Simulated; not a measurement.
**CHN: geometry and vibrations**

What shape does CHN take? The plan is to relax it, check the end point by its vibrations and derive ideal-gas thermochemistry.

The runs use an electronic-structure code, Gaussian basis; RKS PBE0-D4/def2-TZVP.

Levels to be run: relaxation at PBE0-D4/def2-TZVP; harmonic vibrations at the same level.

1 further run of the same task is left out (set aside as unsound or not needed).

**1. Where the work starts**

SMILES `C#N`, 3 atoms, charge 0, spin multiplicity 1.

Atoms are counted from 1 here; the program's logs count them from 0.

Bond lengths: C1–N2 1.138 Å, C1–H3 1.059 Å. Angles: N2–C1–H3 179.9°.

As a file:

```mol
CHN
  3D, bonds by distance, orders not assigned

  3  2  0  0  0  0  0  0  0  0999 V2000
   -0.0057   -0.0250   -0.0057 C   0  0
    0.2500    1.0529    0.2532 N   0  0
   -0.2444   -1.0279   -0.2475 H   0  0
  1  2  8  0
  1  3  8  0
M  END
```

The start is a GFN2-xTB geometry.

**2. Relaxation at PBE0-D4/def2-TZVP**

Contents of in.yaml:

```yaml
crystal:
  periodic: [false, false, false]
  atoms:
    - {symbol: C, position_ang: [-0.005680, -0.025020, -0.005720]}
    - {symbol: N, position_ang: [0.250040, 1.052890, 0.253160]}
    - {symbol: H, position_ang: [-0.244360, -1.027870, -0.247450]}
basis:
  gaussian: {orbitals: def2-TZVP}
hamiltonian: {xc: pbe0, dispersion: d4}
relax: {f_tol: 0.005, max_steps: 150}
```

The runs that follow: Harmonic vibrations.

Before running them: what should the planned runs give, taken together? Wanted: point group; shift from the start; total energy; dispersion term; dipole moment; lowest, highest wavenumber; zero-point energy.

The runs gave:

| quantity | value |
| --- | --- |
| point group | C∞v |
| steps | 3 |
| shift from the start (rms) | 0.007 Å |
| total energy | -2540.0729 eV |
| dispersion term | -15 meV |
| dipole moment | 3.03 D |
| lowest, highest wavenumber | 776, 3457 cm⁻¹ |
| zero-point energy | 10.3 kcal/mol |
| entropy at 298.15 K | 201.2 J/(mol K) |

In words: The atoms moved 0.007 Å (rms) from the start; the bond that changed most is C1–H3, from 1.059 to 1.069 Å. No mode is imaginary: a true minimum at this level. The largest Mulliken charge, +0.20 e, sits on H3.

**Sources of the measured values.**

In solid argon at 5 K, infrared absorption places the bend of HCN at 720.9 ± 0.2 cm⁻¹, the C–N stretch of the isolated molecule at 2093.1 cm⁻¹ and the C–H stretch at 3305.5 ± 0.2 cm⁻¹ [3]. Gaseous HCN formed by 193 nm photolysis of methyl cyanoformate emits near 700 cm⁻¹ (bend), 1410 cm⁻¹ (bend overtone) and 3310 cm⁻¹ (C–H stretch), bands that emerge only after spectral reconstruction [1]. The two C–H positions agree within the 12 cm⁻¹ resolution of the emission spectra. The difference in the bend is no measure of the matrix shift, as the emission band lies at the edge of the detected range and the gas-phase fundamental is roughly 710 cm⁻¹. A harmonic calculation should place the C–H stretch roughly 130 cm⁻¹ above the observed fundamental. In circumstellar gas around V4334 Sgr, low-resolution absorption features at 14.03 and 14.14 µm are assigned to the 2ν₂–ν₂ hot band of H¹²CN and the Q branch of H¹³CN [2].

For HCN in a large excess of solid NH₃, isothermal infrared kinetics between 60 and 105 K give an Arrhenius activation energy of 2.7 ± 0.4 kJ/mol for the formation of NH₄⁺CN⁻, with a prefactor of only 0.016 s⁻¹ [4]. So small a prefactor suggests an effective energy for the ice, not the barrier of an elementary gas-phase step.

Sources

[1] "Predissociation of methyl cyanoformate: The HCN and HNC channels" (2016, arXiv:1606.06230)
[2] "The infrared view of dust and molecules around V4334 Sgr (Sakurai's Object): a 20-year retrospective" (2020, arXiv:2002.00907)
[3] "Cyanides, Isocyanides, and Hydrides of Zn, Cd and Hg from Metal Atom and HCN Reactions: Matrix Infrared Spectra and Electronic Structure Calculations" (2021, doi:10.1002/cphc.202100011)
[4] "The thermal reactivity of HCN and NH3 in interstellar ice analogues" (2012, arXiv:1210.7066)

“Cyanides, Isocyanides, and Hydrides of Zn, Cd and Hg from Metal Atom and HCN Reactions: Matrix Infrared Spectra and Electronic Structure Calculations”, 2021, pmc:8518711 reports, for molecules in a matrix of CHN at 5 K: vibrational band 720.9 ± 0.2 cm⁻¹; vibrational band 2093.1 cm⁻¹; vibrational band 3305.5 ± 0.2 cm⁻¹.

From NIST CCCBDB Release 22 (SRD 101), experimental dipoles, for the gas of CHN: dipole moment 2.98 D.

From CRC Handbook of Chemistry and Physics, for the gas of CHN at 298.15 K: entropy 201.8 J/mol/K.

Cost: 3 timed runs behind this (inputs of 3 atoms) took 0.3 to 3.6 s of wall time each, on 2 threads (processor not recorded). Of these: PBE0-D4/def2-TZVP relaxation, 1.3 s; PBE0-D4/def2-TZVP vibrational analysis, 3.6 s. The times give a sense of scale, and aren't a controlled comparison. The program was a development build.
